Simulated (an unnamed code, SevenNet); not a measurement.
## Anti-La2O3-type Mg₃Sb₂, lattice parameter c

Reference value: 7.229 Å (measured, 299 K, no zero-point or thermal correction; as tabulated in arXiv:1807.00599).

### Question
What do SevenNet-0, LDA, PBE, PBEsol, PBEsol+SOC, PBE-D3(BJ), PBE-D4, rVV10, r²SCAN, r²SCAN+SOC, HSE06, PBE0 give, and how far is each from the reference?

### Answer

```tsv
level (code)	value (Å)	difference (%)
SevenNet-0	7.190	-0.54
LDA (unnamed code)	7.115	-1.58
PBE (unnamed code)	7.274	+0.62
PBEsol (unnamed code)	7.183	-0.64
PBEsol+SOC (unnamed code)	7.182	-0.65
PBE-D3(BJ) (unnamed code)	7.141	-1.22
PBE-D4 (unnamed code)	7.168	-0.84
rVV10 (unnamed code)	7.335	+1.47
r²SCAN (unnamed code)	7.246	+0.24
r²SCAN+SOC (unnamed code)	7.246	+0.24
HSE06 (unnamed code)	7.210	-0.26
PBE0 (unnamed code)	7.211	-0.25
```

The reference is not for a static lattice or low temperature, so close values are not ranked against it.

The reference isn't brought to a static lattice, while the calculations are for one, so the differences are not the levels' errors alone.  PBEsol+SOC: the gap of the solid is closed in this run. Cutoffs and k meshes differ between the levels. The unnamed code's density-functional and Hartree–Fock values are scalar-relativistic unless marked +SOC, with PAW data made under PBE.

Machine-learned potentials (SevenNet-0) are trained on DFT data: a solid inside that data is no test of them.

Differences are worked out from the printed values.

The unnamed code is a program for electronic structure.
